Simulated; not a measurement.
**BH2+ (triplet): one geometry, many settings at angle H2–B1–H3 = 108.3°**

Aim: run BH2+ (triplet) at one geometry under a spread of methods and options, and see what each costs and gives.

The runs use an electronic-structure code, Gaussian basis; the settings change from run to run.

12 further runs of the same task are left out: 2 for a known fault of the program, 7 that didn't finish, 3 set aside as unsound or not needed.

### Step 1. What is computed

The geometry derives from a PBE0/def2-TZVP stationary point (not a proven minimum). One angle is set to the value named; bond lengths are kept.

3 atoms, charge 1, spin multiplicity 3.

Atoms are counted from 1 here; the program's logs count them from 0.

Bond lengths: B1–H2 1.291 Å, B1–H3 1.291 Å. Angles: H2–B1–H3 108.3°.

### Step 2. CCSDT(Q)/B on ROHF/STO-3G

Input file in.yaml:

```yaml
crystal:
  periodic: [false, false, false]
  atoms:
    - {symbol: B, position_ang: [0.000000, 0.000000, -0.118817]}
    - {symbol: H, position_ang: [0.000000, 1.046328, 0.637207]}
    - {symbol: H, position_ang: [0.000000, -1.046328, 0.637207]}
basis:
  gaussian: {orbitals: STO-3G}
total_charge: 1
magnetization: {spin_polarized: false, initial_magnetization: 2}
correlation: {method: ccsdt_q_b, electrons: valence}
scf: {lower_state_search: off}
output: {forces: true}
```

Launch:

```sh
$ dft run in.yaml --threads 1 --pin off --events-out ev --progress --plain --max-ram 2393MiB
```

Standard output (excerpt; [...] marks lines left out):

```text
Functional definition: HF
  name "HF"
  cite "Fock, Z. Phys. 61, 126 (1930) doi:10.1007/BF01340294"
  parent pbe
[...]
92 factors; integrals over basis functions are off by at most 1.4e-8 eV
[...]
mean field -680.30993633 eV, -25.0009290296 hartree, gradient 7.5e-6 eV, S^2 2.000000; 0 other end points of the search recorded, 0 dependent functions left out
1 core orbitals not correlated: weight in the atoms' cores, before any rotation towards them, 1.000 or more for the frozen orbitals, at most 0.000 for the correlated occupied ones
reference -680.30993633 eV, -25.0009290296 hartree; 3, 1 occupied and 3, 5 virtual orbitals, 92 factors
second order -0.58223219 eV of doubles, -0.07632791 eV of singles
cycle   1  -0.90517542 eV  change   -2.4e-1 eV  update   4.8e-2
[...]
cycle  12  -1.09499923 eV  change   -1.6e-8 eV  update   3.4e-8
perturbative correction 0.00000110 eV, 0.0000000404 hartree
[...]
Total energy: -681.40493447 eV, -25.0411694688 hartree
Atom 0 at     0.000000     0.000000    -0.118817 Å, force     0.000000     0.000000    -2.877410 eV/Å
Atom 1 at     0.000000     1.046328     0.637207 Å, force     0.000000     0.062128     1.438705 eV/Å
Atom 2 at     0.000000    -1.046328     0.637207 Å, force     0.000000    -0.062129     1.438705 eV/Å
Dipole moment:     0.000000    -0.000000     0.132943 e Å
Checks for a lower state left out: starts, cluster_reference, orbital_swaps, neighbouring_geometries, increment
```

Run time: 1.2 s. Hardware: 1 thread of Arm Neoverse V2, shared host.

From the report: correlation -1.0950 eV; T1 0.027; largest double amplitude 0.10.

### Step 3. CCSD(T) on UHF/pcseg-2

Input file in.yaml:

```yaml
crystal:
  periodic: [false, false, false]
  atoms:
    - {symbol: B, position_ang: [0.000000, 0.000000, -0.118817]}
    - {symbol: H, position_ang: [0.000000, 1.046328, 0.637207]}
    - {symbol: H, position_ang: [0.000000, -1.046328, 0.637207]}
basis:
  gaussian: {orbitals: pcseg-2}
total_charge: 1
magnetization: {spin_polarized: true, initial_magnetization: 2}
correlation: {method: ccsd_t, electrons: outside_noble_gas}
```

Launched as before.

Standard output (excerpt; [...] marks lines left out):

```text
Functional definition: HF
  name "HF"
  cite "Fock, Z. Phys. 61, 126 (1930) doi:10.1007/BF01340294"
  parent pbe
[...]
329 factors; integrals over basis functions are off by at most 1.5e-3 eV
[...]
mean field -689.00517355 eV, -25.3204731036 hartree, gradient 3.0e-6 eV, S^2 2.024051; 1 other end points of the search recorded, 0 dependent functions left out
determinant -689.00517355 eV, -25.3204731036 hartree, with singles and doubles -690.92268558 eV, -25.3909403708 hartree
determinant -686.74295804 eV, -25.2373382167 hartree, with singles and doubles -688.90664774 eV, -25.3168523467 hartree
1 core orbitals not correlated: weight in the atoms' cores, before any rotation towards them, 1.000 or more for the frozen orbitals, at most 0.000 for the correlated occupied ones
reference -689.00517355 eV, -25.3204731036 hartree; 3, 1 occupied and 54, 56 virtual orbitals, 329 factors
second order -1.39332741 eV of doubles, -0.00000000 eV of singles
cycle   1  -1.85167998 eV  change   -1.6e-1 eV  update   1.7e-2
[...]
cycle   9  -1.86512412 eV  change    9.1e-7 eV  update   2.0e-6
perturbative correction -0.03896345 eV, -0.0014318805 hartree
Total energy: -690.90926113 eV, -25.3904470314 hartree
```

Wall time 0.73 s (1 thread of Arm Neoverse V2, shared host).

From the report: ⟨S²⟩ of the determinant 2.024 (pure triplet: 2.00); correlation -1.9041 eV; T1 0.018; largest double amplitude 0.08.

### Step 4. NEVPT4(SD)(2,3)/6-31G

Input file in.yaml:

```yaml
crystal:
  periodic: [false, false, false]
  atoms:
    - {symbol: B, position_ang: [0.000000, 0.000000, -0.118817]}
    - {symbol: H, position_ang: [0.000000, 1.046328, 0.637207]}
    - {symbol: H, position_ang: [0.000000, -1.046328, 0.637207]}
basis:
  gaussian: {orbitals: 6-31G}
total_charge: 1
magnetization: {spin_polarized: false, initial_magnetization: 2}
correlation: {method: fic_nevpt4_sd, electrons: outside_noble_gas, active_space: {window: {electrons: 2, orbitals: 3}}}
accuracy: high
```

Launched as before.

Standard output:

```text
Functional definition: HF
  name "HF"
  cite "Fock, Z. Phys. 61, 126 (1930) doi:10.1007/BF01340294"
  parent pbe
  exchange = exact_x
  correlation = 0
294 factors; integrals over basis functions are off by at most 2.6e-9 eV
mean field evaluation 1: about -687.7708 eV, gradient 6.6e0 eV
mean field evaluation 2: about -687.7707 eV, gradient 6.6e0 eV
mean field evaluation 4: about -688.2747 eV, gradient 5.9e-1 eV
mean field evaluation 8: about -688.2817 eV, gradient 1.6e-4 eV
mean field evaluation 16: about -688.2760 eV, gradient 3.1e-1 eV
mean field -688.28171097 eV, -25.2938863442 hartree, gradient 2.7e-8 eV, S^2 2.000000; 2 other end points of the search recorded, 0 dependent functions left out
reference -688.28171097 eV, -25.2938863442 hartree; 4, 2 occupied and 9, 11 virtual orbitals, 294 factors
state -688.28171097 eV, -25.2938863442 hartree
state -688.28171097 eV, -25.2938863442 hartree; corrected -689.59804759 eV, -25.3422608227 hartree
WARN: 1 active orbitals are nearly empty or full. The corrections depend on them more than the energy does, and are more stable in an active space without them
Total energy: -689.59804759 eV, -25.3422608227 hartree
```

It took 0.24 s on 1 thread of Arm Neoverse V2, shared host.

From the report: 2 determinants; active occupations 1.00, 1.00, 0.00. The report marks this result as in doubt.

### Step 5. CCSD/STO-3G

Input file in.yaml:

```yaml
crystal:
  periodic: [false, false, false]
  atoms:
    - {symbol: B, position_ang: [0.000000, 0.000000, -0.118817]}
    - {symbol: H, position_ang: [0.000000, 1.046328, 0.637207]}
    - {symbol: H, position_ang: [0.000000, -1.046328, 0.637207]}
basis:
  gaussian: {orbitals: STO-3G}
total_charge: 1
magnetization: {spin_polarized: true, initial_magnetization: 2}
hamiltonian: {xc: {name: PBE0}}
correlation: {method: ccsd, electrons: all}
scf: {omitted_lower_state_checks: [cluster_reference]}
```

Launched as before.

Standard output (excerpt; [...] marks lines left out):

```text
Functional definition: PBE0
  name "PBE0"
  cite "Adamo & Barone, J. Chem. Phys. 110, 6158 (1999) doi:10.1063/1.478522"
  cite "Perdew, Burke & Ernzerhof, Phys. Rev. Lett. 77, 3865 (1996) doi:10.1103/PhysRevLett.77.3865"
  parent pbe
[...]
85 factors; integrals over basis functions are off by at most 1.1e-5 eV
[...]
mean field -683.34688863 eV, -25.1125349678 hartree, gradient 3.4e-7 eV, S^2 2.005343; 0 other end points of the search recorded, 0 dependent functions left out
reference -680.41615313 eV, -25.0048324248 hartree; 4, 2 occupied and 3, 5 virtual orbitals, 85 factors
second order -0.56541626 eV of doubles, -0.03004846 eV of singles
cycle   1  -0.81827546 eV  change   -2.2e-1 eV  update   4.5e-2
[...]
cycle  10  -0.99163693 eV  change    3.2e-6 eV  update   5.4e-7
Total energy: -681.40779005 eV, -25.0412744097 hartree
Checks for a lower state left out: cluster_reference
```

It took 0.25 s on 1 thread of Arm Neoverse V2, shared host.

From the report: ⟨S²⟩ of the determinant 2.005 (pure triplet: 2.00); correlation -0.9916 eV; T1 0.008; largest double amplitude 0.10. The orbitals are Kohn-Sham ones, so correlation energy and T1 don't compare with those on Hartree-Fock orbitals.

### Step 6. The runs in one table

 † marks a result that the program doubts.

```tsv
level	correlated	functions	energy (eV)	time
CCSDT(Q)/B on ROHF/STO-3G	valence	7	-681.4049	1.2 s
CCSD(T) on UHF/pcseg-2	outside noble gas	58	-690.9093	0.73 s
NEVPT4(SD)(2,3)/6-31G †	outside noble gas	13	-689.5980	0.24 s
CCSD/STO-3G (on PBE0 orbitals)	all	7	-681.4078	0.25 s
```

### Step 7. Results

```
quantity                             value
    runs                                 4
quickest   NEVPT4(SD)(2,3)/6-31G †, 0.24 s
 slowest  CCSDT(Q)/B on ROHF/STO-3G, 1.2 s
```

Total energies in different bases, with other cores or another treatment of relativity can't be set against each other. CCSDT(Q)/B on ROHF/STO-3G took 5 times as long as NEVPT4(SD)(2,3)/6-31G †; the jobs differ in more than the method.
